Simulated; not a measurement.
C$_{3}$H$_{5}$Cl, singlet: a pair in one relaxed arrangement.

in.yaml

```yaml
crystal:
  periodic: [false, false, false]
  atoms:
    - {symbol: C, position_ang: [-0.063551, -0.002106, -1.815328]}
    - {symbol: C, position_ang: [0.998153, -0.096667, -2.361561]}
    - {symbol: H, position_ang: [-1.002017, 0.081646, -1.313863]}
    - {symbol: H, position_ang: [1.937860, -0.180521, -2.855187]}
    - {symbol: C, position_ang: [-0.230077, 0.025325, 1.704305]}
    - {symbol: Cl, position_ang: [-1.949841, 0.196581, 1.293398]}
    - {symbol: H, position_ang: [0.320439, 0.835180, 1.232136]}
    - {symbol: H, position_ang: [0.120579, -0.933239, 1.330083]}
    - {symbol: H, position_ang: [-0.131443, 0.073803, 2.786015]}
basis:
  gaussian: {orbitals: "def2-TZVPPD.json"}
hamiltonian: {xc: {name: revPBE}, dispersion: d4}
```

The basis file named in the input lies beside it (Basis Set Exchange, JSON).

Run by:

```bash
dft run in.yaml --threads 4 --pin off --events-out ev --progress --plain --max-ram 9574MiB
```

The run's output:

```
Functional definition: revPBE
  name "revPBE"
  cite "Zhang & Yang, Phys. Rev. Lett. 80, 890 (1998) doi:10.1103/PhysRevLett.80.890"
  cite "Perdew, Burke & Ernzerhof, Phys. Rev. Lett. 77, 3865 (1996) doi:10.1103/PhysRevLett.77.3865"
  parameter kappa = 1.245
  parameter beta = 0.06672455060314922
  exchange = pbe_x(kappa = kappa, mu = beta*pi^2/3)
  correlation = pbe_c(beta = beta)
1141 factors; their error is unknown
mean field evaluation 1: about -15699.9851 eV, gradient 7.0e1 eV
mean field evaluation 2: about -15684.4634 eV, gradient 9.9e1 eV
mean field evaluation 4: about -15711.3409 eV, gradient 8.3e0 eV
mean field evaluation 8: about -15711.4951 eV, gradient 2.6e-1 eV
mean field evaluation 16: about -15711.4596 eV, gradient 2.6e-4 eV
mean field -15711.45964951 eV, -577.3854925096 hartree, gradient 4.0e-5 eV, S^2 0.000000; 0 other end points of the search recorded, 0 dependent functions left out
reference -15711.45972333 eV, -577.3854952225 hartree; 20, 20 occupied and 227, 227 virtual orbitals, 1141 factors
Total energy: -15711.85178626 eV, -577.3999032695 hartree
```

Hardware: 4 CPU threads of an Intel Xeon Platinum 8488C, shared host. Wall time about 1.2 s.
